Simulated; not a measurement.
**C₅H₈O: one molecule under many settings**

Aim: run C₅H₈O under a spread of inputs, and see what each costs and gives.

Program: an electronic-structure code, Gaussian basis. Level of theory: the settings change from run to run. These are calculated values, not measurements.

### 1 The molecule

An earlier PBE0-D4 in a triple-zeta def2 set relaxation fixed the geometry.

SMILES `C1=COCCC1`, 14 atoms, charge 0, spin multiplicity 1.

Atoms are counted from 1 here; the program's logs count them from 0.

Bond lengths: C1–C2 1.331 Å, C1–C6 1.496 Å, C1–H7 1.083 Å, C2–O3 1.352 Å, C2–H8 1.084 Å, O3–C4 1.421 Å, C4–C5 1.514 Å, C4–H9 1.098 Å, C4–H10 1.091 Å, C5–C6 1.523 Å, C5–H11 1.093 Å, C5–H12 1.094 Å, C6–H13 1.095 Å, C6–H14 1.097 Å. Angles: C2–C1–C6 122.0°, C2–C1–H7 118.0°, C6–C1–H7 120.0°, C1–C2–O3 125.6°, C1–C2–H8 123.1°, O3–C2–H8 111.3°, C2–O3–C4 114.4°, O3–C4–C5 112.0°, O3–C4–H9 108.3°, O3–C4–H10 105.7°, C5–C4–H9 110.1°, C5–C4–H10 112.0°, H9–C4–H10 108.5°, C4–C5–C6 109.7°, C4–C5–H11 109.5°, C4–C5–H12 108.7°, C6–C5–H11 111.6°, C6–C5–H12 109.9° and more.

Geometry (Å):

```xyz
14

C    -0.2339    0.5656    1.2948
C    -1.4169    0.2733    0.7597
O    -1.6173   -0.2365   -0.4765
C    -0.4709   -0.2087   -1.3154
C     0.7774   -0.6615   -0.5871
C     1.0508    0.2680    0.5882
H    -0.2176    0.9925    2.2901
H    -2.3549    0.4177    1.2835
H    -0.3394    0.8166   -1.6863
H    -0.7075   -0.8549   -2.1615
H     1.6183   -0.6857   -1.2849
H     0.6216   -1.6828   -0.2265
H     1.7610   -0.1963    1.2798
H     1.5294    1.1927    0.2421
```

### 2 RPA/pcseg-2

This run has coordinates scaled by 1.25, a grid of angular degree 47.

in.yaml

```yaml
crystal:
  periodic: [false, false, false]
  atoms:
    - {symbol: C, position_ang: [-0.292398, 0.706988, 1.618561]}
    - {symbol: C, position_ang: [-1.771183, 0.341587, 0.949676]}
    - {symbol: O, position_ang: [-2.021618, -0.295630, -0.595586]}
    - {symbol: C, position_ang: [-0.588583, -0.260823, -1.644305]}
    - {symbol: C, position_ang: [0.971705, -0.826820, -0.733904]}
    - {symbol: C, position_ang: [1.313541, 0.335047, 0.735217]}
    - {symbol: H, position_ang: [-0.271995, 1.240582, 2.862574]}
    - {symbol: H, position_ang: [-2.943590, 0.522182, 1.604369]}
    - {symbol: H, position_ang: [-0.424232, 1.020689, -2.107916]}
    - {symbol: H, position_ang: [-0.884426, -1.068662, -2.701863]}
    - {symbol: H, position_ang: [2.022889, -0.857179, -1.606102]}
    - {symbol: H, position_ang: [0.776977, -2.103468, -0.283120]}
    - {symbol: H, position_ang: [2.201248, -0.245374, 1.599801]}
    - {symbol: H, position_ang: [1.911693, 1.490892, 0.302586]}
basis:
  gaussian: {orbitals: pcseg-2, final_grid: {core_spheres: 20, valence_spheres: 16, degree: 47}}
hamiltonian: {xc: {name: HF}}
correlation: {method: rpa}
```

Command:

```console
> dft run in.yaml --threads 4 --pin off --events-out ev --progress --plain --max-ram 10444MiB
```

Standard output:

```text
Functional definition: HF
  name "HF"
  cite "Fock, Z. Phys. 61, 126 (1930) doi:10.1007/BF01340294"
  parent pbe
  exchange = exact_x
  correlation = 0
1691 factors; integrals over basis functions are off by at most 1.1e-3 eV
mean field evaluation 1: about -7295.6360 eV, gradient 3.6e1 eV
mean field evaluation 2: about -7295.8917 eV, gradient 3.7e1 eV
mean field evaluation 4: about -7300.1962 eV, gradient 6.3e0 eV
mean field evaluation 8: about -7300.3814 eV, gradient 7.7e-1 eV
mean field evaluation 16: about -7300.3845 eV, gradient 1.9e-5 eV
mean field -7300.38451124 eV, -268.2841824098 hartree, gradient 2.4e-6 eV, S^2 0.000000; 1 other end points of the search recorded, 0 dependent functions left out; unrestricted orbitals would lower it
6 core orbitals not correlated: weight in the atoms' cores, before any rotation towards them, 1.000 or more for the frozen orbitals, at most 0.000 for the correlated occupied ones
reference -7300.38451124 eV, -268.2841824098 hartree; 17, 17 occupied and 269, 269 virtual orbitals, 1691 factors
Total energy: -7335.43810232 eV, -269.5723781216 hartree
```

Wall time 5.5 s (4 threads of Arm Neoverse V2, shared host); peak memory 0.77 GiB.

### 3 r2SCANh/x2c-TZVPPall

This run has multiplicity 3, coordinates scaled by 0.92, the search for lower states set to light.

in.yaml

```yaml
crystal:
  periodic: [false, false, false]
  atoms:
    - {symbol: C, position_ang: [-0.215205, 0.520343, 1.191261]}
    - {symbol: C, position_ang: [-1.303591, 0.251408, 0.698962]}
    - {symbol: O, position_ang: [-1.487911, -0.217584, -0.438351]}
    - {symbol: C, position_ang: [-0.433197, -0.191966, -1.210209]}
    - {symbol: C, position_ang: [0.715175, -0.608540, -0.540153]}
    - {symbol: C, position_ang: [0.966766, 0.246595, 0.541120]}
    - {symbol: H, position_ang: [-0.200189, 0.913068, 2.106855]}
    - {symbol: H, position_ang: [-2.166482, 0.384326, 1.180815]}
    - {symbol: H, position_ang: [-0.312235, 0.751227, -1.551426]}
    - {symbol: H, position_ang: [-0.650938, -0.786535, -1.988571]}
    - {symbol: H, position_ang: [1.488846, -0.630884, -1.182091]}
    - {symbol: H, position_ang: [0.571855, -1.548153, -0.208376]}
    - {symbol: H, position_ang: [1.620119, -0.180595, 1.177454]}
    - {symbol: H, position_ang: [1.407006, 1.097296, 0.222703]}
basis:
  gaussian: {orbitals: x2c-TZVPPall}
magnetization: {spin_polarized: true, initial_magnetization: 2}
hamiltonian: {xc: {name: r2SCANh}}
scf: {lower_state_search: light}
```

Launched as before.

Standard output, cut to the lines that bear on the results:

```text
Functional definition: r2SCANh
  name "r2SCANh"
  cite "Bursch, Neugebauer, Ehlert & Grimme, J. Chem. Phys. 156, 134105 (2022) doi:10.1063/5.0086040"
  cite "Furness, Kaplan, Ning, Perdew & Sun, J. Phys. Chem. Lett. 11, 8208 (2020) doi:10.1021/acs.jpclett.0c02405"
  cite "Furness, Kaplan, Ning, Perdew & Sun, J. Phys. Chem. Lett. 11, 9248 (2020) doi:10.1021/acs.jpclett.0c03077"
  parent r2scan
[...]
1523 factors; their error is unknown
[...]
mean field -7355.28506351 eV, -270.3017404927 hartree, gradient 8.0e-5 eV, S^2 2.009928; 2 other end points of the search recorded, 0 dependent functions left out
reference -7355.28507669 eV, -270.3017409771 hartree; 24, 22 occupied and 274, 276 virtual orbitals, 1523 factors
Total energy: -7355.28507669 eV, -270.3017409771 hartree
Relativity: scalar
```

Run time: 14 s. Hardware: 4 threads of Arm Neoverse V2, shared host; peak memory 1.2 GiB.

⟨S²⟩ 2.010.

### 4 RPA/def2-mTZVP

Options: a grid of angular degree 23, high accuracy, the search for lower states set to off.

in.yaml

```yaml
crystal:
  periodic: [false, false, false]
  atoms:
    - {symbol: C, position_ang: [-0.233918, 0.565590, 1.294848]}
    - {symbol: C, position_ang: [-1.416947, 0.273270, 0.759741]}
    - {symbol: O, position_ang: [-1.617295, -0.236504, -0.476469]}
    - {symbol: C, position_ang: [-0.470867, -0.208659, -1.315444]}
    - {symbol: C, position_ang: [0.777364, -0.661456, -0.587123]}
    - {symbol: C, position_ang: [1.050833, 0.268038, 0.588174]}
    - {symbol: H, position_ang: [-0.217596, 0.992465, 2.290059]}
    - {symbol: H, position_ang: [-2.354872, 0.417746, 1.283495]}
    - {symbol: H, position_ang: [-0.339386, 0.816551, -1.686333]}
    - {symbol: H, position_ang: [-0.707541, -0.854929, -2.161490]}
    - {symbol: H, position_ang: [1.618311, -0.685743, -1.284881]}
    - {symbol: H, position_ang: [0.621582, -1.682775, -0.226496]}
    - {symbol: H, position_ang: [1.760999, -0.196299, 1.279841]}
    - {symbol: H, position_ang: [1.529354, 1.192713, 0.242069]}
basis:
  gaussian: {orbitals: def2-mTZVP, final_grid: {core_spheres: 8, valence_spheres: 7, degree: 23}}
hamiltonian: {xc: {name: HSE06}}
correlation: {method: rpa}
accuracy: high
scf: {lower_state_search: off}
```

Same command.

Standard output, cut to the lines that bear on the results:

```text
Functional definition: HSE06
  name "HSE06"
  cite "Heyd, Scuseria & Ernzerhof, J. Chem. Phys. 118, 8207 (2003) doi:10.1063/1.1564060"
  cite "Krukau, Vydrov, Izmaylov & Scuseria, J. Chem. Phys. 125, 224106 (2006) doi:10.1063/1.2404663"
  cite "Heyd & Scuseria, J. Chem. Phys. 120, 7274 (2004) doi:10.1063/1.1668634"
  cite "Ernzerhof & Perdew, J. Chem. Phys. 109, 3313 (1998) doi:10.1063/1.476928"
  cite "Perdew, Burke & Ernzerhof, Phys. Rev. Lett. 77, 3865 (1996) doi:10.1103/PhysRevLett.77.3865"
  parent pbe
[...]
  # The whole range is PBE's own exchange, as in plane waves. The composition of these papers is wPBEh.
[...]
3115 factors; integrals over basis functions are off by at most 3.6e-9 eV
122 factors; integrals over basis functions are off by at most 2.1e-9 eV
[...]
mean field -7355.01787408 eV, -270.2919214622 hartree, gradient 4.1e-8 eV, S^2 0.000000; 0 other end points of the search recorded, 0 dependent functions left out
6 core orbitals not correlated: weight in the atoms' cores, before any rotation towards them, 1.000 or more for the frozen orbitals, at most 0.000 for the correlated occupied ones
reference -7316.55575486 eV, -268.8784646514 hartree; 17, 17 occupied and 120, 120 virtual orbitals, 3115 factors
Total energy: -7351.08293206 eV, -270.1473150101 hartree
Checks for a lower state left out: stability, starts, cluster_reference, orbital_swaps, neighbouring_geometries, increment
```

It took 6 s on 4 threads of Arm Neoverse V2, shared host; peak memory 1 GiB.

### 5 MP2/aug-pcseg-2

in.yaml, as its differences from that of step 4:

```diff
@@ -18,6 +18,5 @@
 basis:
-  gaussian: {orbitals: def2-mTZVP, final_grid: {core_spheres: 8, valence_spheres: 7, degree: 23}}
-hamiltonian: {xc: {name: HSE06}}
-correlation: {method: rpa}
-accuracy: high
-scf: {lower_state_search: off}
+  gaussian: {orbitals: aug-pcseg-2}
+hamiltonian: {xc: {name: HF}}
+correlation: {method: mp2}
+output: {forces: true}
```

Same command.

Standard output, cut to the lines that bear on the results:

```text
Functional definition: HF
  name "HF"
  cite "Fock, Z. Phys. 61, 126 (1930) doi:10.1007/BF01340294"
  parent pbe
[...]
2769 factors; integrals over basis functions are off by at most 9.6e-4 eV
[...]
mean field -7317.82076485 eV, -268.9249529114 hartree, gradient 1.4e-6 eV, S^2 0.000000; 0 other end points of the search recorded, 0 dependent functions left out
6 core orbitals not correlated: weight in the atoms' cores, before any rotation towards them, 1.000 or more for the frozen orbitals, at most 0.000 for the correlated occupied ones
reference -7317.82076485 eV, -268.9249529114 hartree; 17, 17 occupied and 437, 437 virtual orbitals, 2769 factors
second order -28.85693317 eV of doubles, -0.00000000 eV of singles
[...]
Total energy: -7346.67769803 eV, -269.9854256455 hartree
Atom 0 at    -0.233918     0.565590     1.294848 Å, force     0.403143     0.156937     0.315261 eV/Å
[...]
Atom 4 at     0.777364    -0.661456    -0.587123 Å, force     0.105930    -0.219382    -0.023715 eV/Å
Atom 5 at     1.050833     0.268038     0.588174 Å, force     0.279104     0.115179     0.027205 eV/Å
Atom 6 at    -0.217596     0.992465     2.290059 Å, force    -0.042530    -0.054355    -0.118220 eV/Å
Atom 7 at    -2.354872     0.417746     1.283495 Å, force     0.135698    -0.018514    -0.057535 eV/Å
Atom 8 at    -0.339386     0.816551    -1.686333 Å, force    -0.007443    -0.115647     0.076630 eV/Å
Atom 9 at    -0.707541    -0.854929    -2.161490 Å, force     0.020623     0.089967     0.126987 eV/Å
Atom 10 at     1.618311    -0.685743    -1.284881 Å, force    -0.106745     0.012450     0.082798 eV/Å
Atom 11 at     0.621582    -1.682775    -0.226496 Å, force    -0.006836     0.135764    -0.034634 eV/Å
Atom 12 at     1.760999    -0.196299     1.279841 Å, force    -0.110209     0.053270    -0.092704 eV/Å
Atom 13 at     1.529354     1.192713     0.242069 Å, force    -0.087690    -0.132559     0.028113 eV/Å
Dipole moment:     0.281311     0.016968    -0.063631 e Å
```

Wall time 47 s (4 threads of Arm Neoverse V2, shared host); peak memory 3.2 GiB.

Largest force 0.541 eV/Å, dipole 1.39 D.

### 6 PBE0-DH/def2-TZVPD

in.yaml, as its differences from that of step 5:

```diff
@@ -18,5 +18,4 @@
 basis:
-  gaussian: {orbitals: aug-pcseg-2}
-hamiltonian: {xc: {name: HF}}
-correlation: {method: mp2}
+  gaussian: {orbitals: def2-TZVPD}
+hamiltonian: {xc: {name: PBE0-DH}}
 output: {forces: true}
```

The command is unchanged.

Standard output, cut to the lines that bear on the results:

```text
Functional definition: PBE0-DH
  name "PBE0-DH"
  cite "Brémond & Adamo, J. Chem. Phys. 135, 024106 (2011) doi:10.1063/1.3604569"
  cite "Perdew, Burke & Ernzerhof, Phys. Rev. Lett. 77, 3865 (1996) doi:10.1103/PhysRevLett.77.3865"
[...]
2035 factors; integrals over basis functions are off by at most 7.3e-4 eV
[...]
mean field -7351.86196775 eV, -270.1759440438 hartree, gradient 7.7e-6 eV, S^2 0.000000; 0 other end points of the search recorded, 0 dependent functions left out
6 core orbitals not correlated: weight in the atoms' cores, before any rotation towards them, 1.000 or more for the frozen orbitals, at most 0.000 for the correlated occupied ones
reference -7351.86199241 eV, -270.1759449500 hartree; 17, 17 occupied and 274, 274 virtual orbitals, 2035 factors
second order -34.86851878 eV of doubles, -0.00000000 eV of singles
[...]
Atom 4 at     0.777364    -0.661456    -0.587123 Å, force    -0.028968    -0.013388     0.016625 eV/Å
Atom 5 at     1.050833     0.268038     0.588174 Å, force     0.047437     0.005943    -0.026007 eV/Å
Atom 6 at    -0.217596     0.992465     2.290059 Å, force    -0.018724    -0.046392    -0.104533 eV/Å
Atom 7 at    -2.354872     0.417746     1.283495 Å, force     0.112656    -0.010737    -0.052551 eV/Å
Atom 8 at    -0.339386     0.816551    -1.686333 Å, force    -0.020120    -0.110168     0.054005 eV/Å
Atom 9 at    -0.707541    -0.854929    -2.161490 Å, force     0.021473     0.072330     0.101551 eV/Å
Atom 10 at     1.618311    -0.685743    -1.284881 Å, force    -0.088696     0.009774     0.067979 eV/Å
Atom 11 at     0.621582    -1.682775    -0.226496 Å, force     0.009576     0.106966    -0.031224 eV/Å
Atom 12 at     1.760999    -0.196299     1.279841 Å, force    -0.083237     0.045339    -0.070011 eV/Å
Atom 13 at     1.529354     1.192713     0.242069 Å, force    -0.063041    -0.098507     0.031505 eV/Å
Dipole moment:     0.278019     0.016628    -0.063931 e Å
```

Run time: 21 s. Hardware: 4 threads of Arm Neoverse V2, shared host; peak memory 1.3 GiB.

Largest force 0.207 eV/Å, dipole 1.37 D.

(Part 1 of 2 ends here.)
